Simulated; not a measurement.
Ta5Si3 in space group I4/mcm (No. 140; Ta on 16l, Ta on 4c, Si on 8h, Si on 4a), DFT-PBEsol with PAW potentials, all energies at zero smearing, with the estimated change up to a 700 eV cutoff added, with one set of potentials and settings (totals compare only within such a set). Cell of 16 atoms (10 Ta, 6 Si): -101804.708 eV.

```csv
element,reference phase,E (eV/atom)
Ta,"Im-3m, 1 atoms in the cell",-9806.5011
Si,"Fd-3m, 2 atoms in the cell",-621.4920
```

Formation energy per atom, worked out: (-101804.708 − 10×(-9806.5011) − 6×(-621.4920))/16 = -0.672 eV/atom (-65 kJ per mol of atoms), at 0 K, without zero-point energy or fitted corrections.

Measured, for comparison: ΔH_f (eV/atom) -0.39 [room temperature; 298 K; as given in Amanda Wang, Ryan Kingsbury, Matthew McDermott et al., Scientific Reports (2021), doi:10.1038/s41598-021-94550-5] against -0.67. The calculation is for a static lattice.

The first step of the workflow began from a Materials Project structure, measured or hypothetical; the Crystallography Open Database files this formula in space group No. 140, but the cells were not matched. Whether it is the stable phase at ambient conditions was not checked. The cell was relaxed with PBEsol under the symmetry of its start; its stability against distortions is not shown here. The run is not spin-polarised. The references are the lowest solids computed at this level, not always the standard phases. Spin–orbit coupling is left out wherever it is not named.

Potentials: the later of the program's two PAW sets.
